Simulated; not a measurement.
# NClO: single points with varied inputs, part 2 of 2

Gaussian basis; the settings change from run to run.

**7. BCCD(T)/ANO-RCC-VTZP**

This run has correlated electrons set to outside_noble_gas, high accuracy.

Input file in.yaml:

```yaml
crystal:
  periodic: [false, false, false]
  atoms:
    - {symbol: Cl, position_ang: [-0.508568, -0.905958, 0.000000]}
    - {symbol: N, position_ang: [0.000039, 0.970196, -0.000000]}
    - {symbol: O, position_ang: [1.113469, 1.141842, 0.000000]}
basis:
  gaussian: {orbitals: ANO-RCC-VTZP}
hamiltonian: {xc: {name: HF}}
correlation: {method: bccd_t, electrons: outside_noble_gas}
accuracy: high
```

Command:

```sh
$ dft run in.yaml --threads 2 --pin off --events-out ev --progress --plain --max-ram 32768MiB --backend cpu
```

Log:

```text
Functional definition: HF
  name "HF"
  cite "Fock, Z. Phys. 61, 126 (1930) doi:10.1007/BF01340294"
  parent pbe
  exchange = exact_x
  correlation = 0
1648 factors; integrals over basis functions are off by at most 3.6e-9 eV
mean field evaluation 1: about -16059.9766 eV, gradient 3.0e1 eV
mean field evaluation 2: about -16059.9806 eV, gradient 3.0e1 eV
mean field evaluation 4: about -16062.0513 eV, gradient 3.4e0 eV
mean field evaluation 8: about -16062.1347 eV, gradient 4.1e-1 eV
mean field evaluation 16: about -16062.1370 eV, gradient 9.0e-9 eV
mean field -16062.13702698 eV, -590.2726484342 hartree, gradient 9.2e-9 eV, S^2 0.000000; 0 other end points of the search recorded, 0 dependent functions left out; unrestricted orbitals would lower it
7 core orbitals not correlated: weight in the atoms' cores, before any rotation towards them, 1.000 or more for the frozen orbitals, at most 0.000 for the correlated occupied ones
reference -16062.13702698 eV, -590.2726484342 hartree; 9, 9 occupied and 78, 78 virtual orbitals, 1648 factors
second order -17.22543646 eV of doubles, -0.00000000 eV of singles
cycle   1  -16.66209020 eV  change    5.6e-1 eV  update   1.3e-1
cycle   2  -17.26198276 eV  change   -6.0e-1 eV  update   6.0e-2
cycle   3  -17.43090375 eV  change   -1.7e-1 eV  update   2.7e-2
cycle   4  -17.42030997 eV  change    1.1e-2 eV  update   1.2e-2
cycle   5  -17.40183014 eV  change    1.8e-2 eV  update   5.4e-3
cycle   6  -17.39781431 eV  change    4.0e-3 eV  update   4.0e-3
cycle   7  -17.39521847 eV  change    2.6e-3 eV  update   2.0e-3
cycle   8  -17.39295586 eV  change    2.3e-3 eV  update   8.3e-4
cycle   9  -17.39274224 eV  change    2.1e-4 eV  update   3.3e-4
cycle  10  -17.39299892 eV  change   -2.6e-4 eV  update   1.2e-4
cycle  11  -17.39280699 eV  change    1.9e-4 eV  update   7.9e-5
cycle  12  -17.39285675 eV  change   -5.0e-5 eV  update   3.0e-5
cycle  13  -17.39286309 eV  change   -6.3e-6 eV  update   1.6e-5
cycle  14  -17.39284962 eV  change    1.3e-5 eV  update   5.4e-6
cycle  15  -17.39286175 eV  change   -1.2e-5 eV  update   2.6e-6
cycle  16  -17.39285993 eV  change    1.8e-6 eV  update   1.2e-6
cycle  17  -17.39285916 eV  change    7.7e-7 eV  update   6.1e-7
cycle  18  -17.39285905 eV  change    1.1e-7 eV  update   3.7e-7
cycle  19  -17.39285928 eV  change   -2.3e-7 eV  update   1.5e-7
cycle  20  -17.39285907 eV  change    2.1e-7 eV  update   6.6e-8
cycle  21  -17.39285919 eV  change   -1.2e-7 eV  update   4.8e-8
cycle  22  -17.39285924 eV  change   -5.2e-8 eV  update   1.5e-7
cycle  23  -17.39285911 eV  change    1.3e-7 eV  update   4.4e-8
cycle  24  -17.39285914 eV  change   -3.1e-8 eV  update   1.7e-8
cycle  25  -17.39285914 eV  change   -5.2e-9 eV  update   7.5e-9
cycle  26  -17.39285914 eV  change    6.7e-9 eV  update   3.5e-9
cycle  27  -17.39285914 eV  change   -2.8e-9 eV  update   1.5e-9
cycle  28  -17.39285914 eV  change   3.9e-10 eV  update  6.7e-10
perturbative correction -1.05945095 eV, -0.0389341043 hartree
Total energy: -16080.58933707 eV, -590.9507583226 hartree
Relativity: scalar
```

It took 21 s on 2 threads of AMD EPYC 7R13, shared host; peak memory 0.66 GiB.

**8. B2GP-PLYP/pcseg-2**

Options: charge -1, multiplicity 2, atoms shaken by 0.08 Å.

Input file in.yaml:

```yaml
crystal:
  periodic: [false, false, false]
  atoms:
    - {symbol: Cl, position_ang: [-0.494812, -0.952110, 0.070171]}
    - {symbol: N, position_ang: [0.044791, 0.926613, 0.026654]}
    - {symbol: O, position_ang: [1.149359, 1.170932, -0.113938]}
basis:
  gaussian: {orbitals: pcseg-2}
total_charge: -1
magnetization: {spin_polarized: true, initial_magnetization: 1}
hamiltonian: {xc: {name: B2GP-PLYP}}
output: {forces: true}
```

The command is unchanged.

Log:

```text
Functional definition: B2GP-PLYP
  name "B2GP-PLYP"
  cite "Karton, Tarnopolsky, Lamère, Schatz & Martin, J. Phys. Chem. A 112, 12868 (2008) doi:10.1021/jp801805p"
  cite "Becke, Phys. Rev. A 38, 3098 (1988) doi:10.1103/PhysRevA.38.3098"
  cite "Lee, Yang & Parr, Phys. Rev. B 37, 785 (1988) doi:10.1103/PhysRevB.37.785"
  parameter a = 0.65
  parameter c = 0.36
  exchange = (1 - a)*b88_x + a*exact_x
  correlation = (1 - c)*lyp_c + c*(mp2_os + mp2_ss)
593 factors; integrals over basis functions are off by at most 1.0e-3 eV
mean field evaluation 1: about -16043.9375 eV, gradient 1.7e1 eV
mean field evaluation 2: about -16044.0435 eV, gradient 1.7e1 eV
mean field evaluation 4: about -16045.3281 eV, gradient 2.3e0 eV
mean field evaluation 8: about -16045.3621 eV, gradient 2.0e-1 eV
mean field evaluation 16: about -16045.3624 eV, gradient 1.5e-3 eV
mean field evaluation 32: about -16044.3739 eV, gradient 6.4e0 eV
mean field -16045.36244451 eV, -589.6561938986 hartree, gradient 8.1e-6 eV, S^2 0.759522; 2 other end points of the search recorded, 0 dependent functions left out
7 core orbitals not correlated: weight in the atoms' cores, before any rotation towards them, 1.000 or more for the frozen orbitals, at most 0.000 for the correlated occupied ones
reference -16045.36253702 eV, -589.6561972980 hartree; 10, 9 occupied and 77, 78 virtual orbitals, 593 factors
second order -18.77619445 eV of doubles, -0.00000000 eV of singles
the calculation of the forces begins
Total energy: -16052.12196702 eV, -589.9046017689 hartree
Atom 0 at    -0.494812    -0.952110     0.070171 Å, force    -0.528005    -3.103038     0.024492 eV/Å
Atom 1 at     0.044791     0.926613     0.026654 Å, force    -6.045778     2.266812     0.821071 eV/Å
Atom 2 at     1.149359     1.170932    -0.113938 Å, force     6.573782     0.836226    -0.845563 eV/Å
Dipole moment:     0.086128     0.115242    -0.009587 e Å
```

Run time: 6 s. Hardware: 2 threads of AMD EPYC 7R13, shared host; peak memory 0.25 GiB.

Largest force 6.680 eV/Å, ⟨S²⟩ 0.760.

**9. BHLYP/pcseg-2**

This run has coordinates scaled by 1.12, density fitting with cc-pVTZ-jkfit, a grid of angular degree 23, a point charge of 2.00 e beside it.

Input file in.yaml:

```yaml
crystal:
  periodic: [false, false, false]
  atoms:
    - {symbol: Cl, position_ang: [-0.569596, -1.014673, 0.000000]}
    - {symbol: N, position_ang: [0.000044, 1.086620, -0.000000]}
    - {symbol: O, position_ang: [1.247086, 1.278863, 0.000000]}
basis:
  gaussian: {orbitals: pcseg-2, fitting: {mean_field: cc-pVTZ-jkfit}, final_grid: {core_spheres: 8, valence_spheres: 7, degree: 23}, point_charges: [{charge: 2.00, position_ang: [4.327, 0.190, -0.427]}]}
hamiltonian: {xc: {name: BHLYP}}
output: {forces: true}
```

Same command.

Log:

```text
Functional definition: BHLYP
  name "BHLYP"
  cite "Becke, J. Chem. Phys. 98, 1372 (1993) doi:10.1063/1.464304"
  cite "Becke, Phys. Rev. A 38, 3098 (1988) doi:10.1103/PhysRevA.38.3098"
  cite "Lee, Yang & Parr, Phys. Rev. B 37, 785 (1988) doi:10.1103/PhysRevB.37.785"
  parameter a = 0.5
  exchange = (1 - a)*b88_x + a*exact_x
  correlation = lyp_c
279 factors; integrals over basis functions are off by at most 9.4e-1 eV
mean field evaluation 1: about -16051.9409 eV, gradient 4.5e1 eV
mean field evaluation 2: about -16037.1400 eV, gradient 1.1e2 eV
mean field evaluation 4: about -16055.6409 eV, gradient 6.6e0 eV
mean field evaluation 8: about -16055.7661 eV, gradient 5.9e-2 eV
mean field evaluation 16: about -16055.7665 eV, gradient 6.1e-5 eV
mean field -16055.76648713 eV, -590.0385354126 hartree, gradient 1.9e-5 eV, S^2 0.000000; 0 other end points of the search recorded, 0 dependent functions left out
the calculation of the forces begins
reference -16055.76663007 eV, -590.0385406657 hartree; 16, 16 occupied and 78, 78 virtual orbitals, 279 factors
Total energy: -16055.76663007 eV, -590.0385406657 hartree
Atom 0 at    -0.569596    -1.014673     0.000000 Å, force     1.093594     2.908985    -0.021223 eV/Å
Atom 1 at     0.000044     1.086620    -0.000000 Å, force     8.441531    -1.045248     0.065613 eV/Å
Atom 2 at     1.247086     1.278863     0.000000 Å, force    -9.103225    -1.967795    -0.118317 eV/Å
Dipole moment:    -0.354959     0.080237     0.022219 e Å
```

It took 0.55 s on 2 threads of AMD EPYC 7R13, shared host.

Largest force 9.314 eV/Å, dipole 1.75 D.

**10. wPBEh/x2c-TZVPPall**

Input file in.yaml:

```yaml
crystal:
  periodic: [false, false, false]
  atoms:
    - {symbol: Cl, position_ang: [-0.508568, -0.905958, 0.000000]}
    - {symbol: N, position_ang: [0.000039, 0.970196, -0.000000]}
    - {symbol: O, position_ang: [1.113469, 1.141842, 0.000000]}
basis:
  gaussian: {orbitals: x2c-TZVPPall}
hamiltonian: {xc: {name: wPBEh}}
```

Launched as before.

Log:

```text
Functional definition: wPBEh
  name "wPBEh"
  cite "Heyd, Scuseria & Ernzerhof, J. Chem. Phys. 118, 8207 (2003) doi:10.1063/1.1564060"
  cite "Krukau, Vydrov, Izmaylov & Scuseria, J. Chem. Phys. 125, 224106 (2006) doi:10.1063/1.2404663"
  cite "Heyd & Scuseria, J. Chem. Phys. 120, 7274 (2004) doi:10.1063/1.1668634"
  cite "Ernzerhof & Perdew, J. Chem. Phys. 109, 3313 (1998) doi:10.1063/1.476928"
  cite "Perdew, Burke & Ernzerhof, Phys. Rev. Lett. 77, 3865 (1996) doi:10.1103/PhysRevLett.77.3865"
  parent pbe
  parameter a = 0.25
  parameter omega = 0.11/bohr
  exchange = wpbe_x - a*pbe_x_sr(omega) + a*exact_x_sr(omega)
  correlation = pbe_c
610 factors; their error is unknown
38 factors; integrals over basis functions are off by at most 1.7e-6 eV
mean field evaluation 1: about -16092.0774 eV, gradient 2.3e1 eV
mean field evaluation 2: about -16090.2525 eV, gradient 4.1e1 eV
mean field evaluation 4: about -16092.8130 eV, gradient 4.2e0 eV
mean field evaluation 8: about -16092.8585 eV, gradient 1.9e-1 eV
mean field evaluation 16: about -16092.9040 eV, gradient 6.1e-5 eV
mean field -16092.90401031 eV, -591.4033142166 hartree, gradient 6.1e-5 eV, S^2 0.000000; 0 other end points of the search recorded, 0 dependent functions left out
reference -16092.90403206 eV, -591.4033150162 hartree; 16, 16 occupied and 88, 88 virtual orbitals, 610 factors
Total energy: -16092.90403206 eV, -591.4033150162 hartree
Relativity: scalar
```

It took 1 s on 2 threads of AMD EPYC 7R13, shared host.

**11. The runs in one table**

| level | charge | multiplicity | geometry | functions | energy (eV) | time |
| --- | --- | --- | --- | --- | --- | --- |
| SPW92/6-31++G** | 1 | 2 | shaken | 61 | -15978.505 | 2.4 s |
| PBE-QIDH/def2-mTZVP | 0 | 1 | relaxed | 65 | -16046.586 | 1 s |
| LC-wPBE/x2c-TZVPPall | 1 | 2 | relaxed, point charge | 104 | -16085.767 | 5.5 s |
| B2PLYP/aug-pcseg-2 | 0 | 1 | shaken | 142 | -16050.997 | 7 s |
| BLYP/def2-mTZVP | -1 | 2 | relaxed | 65 | -16059.524 | 1.3 s |
| BCCD(T)/ANO-RCC-VTZP | 0 | 1 | relaxed | 94 | -16080.589 | 21 s |
| B2GP-PLYP/pcseg-2 | -1 | 2 | shaken | 94 | -16052.122 | 6 s |
| BHLYP/pcseg-2 | 0 | 1 | scaled, point charge | 94 | -16055.767 | 0.55 s |
| wPBEh/x2c-TZVPPall | 0 | 1 | relaxed | 104 | -16092.904 | 1 s |

**12. Outcome**

The summary covers parts 1 to 2.

| quantity | value |
| --- | --- |
| runs | 9 |
| quickest | BHLYP/pcseg-2, 0.55 s |
| slowest | BCCD(T)/ANO-RCC-VTZP, 21 s |
| spread of total energies, same state and geometry | 46.3 eV |

In words: BCCD(T)/ANO-RCC-VTZP took 37 times as long as BHLYP/pcseg-2. The jobs differ in tasks and options as well as level. Total energies at one charge and spin differ by 46 eV between levels, so only differences within one level mean anything. Some of these runs are scalar-relativistic and others not, which shifts the totals of all-electron atoms past neon by eV; core potentials, where a basis has them, take the core out of the total altogether.
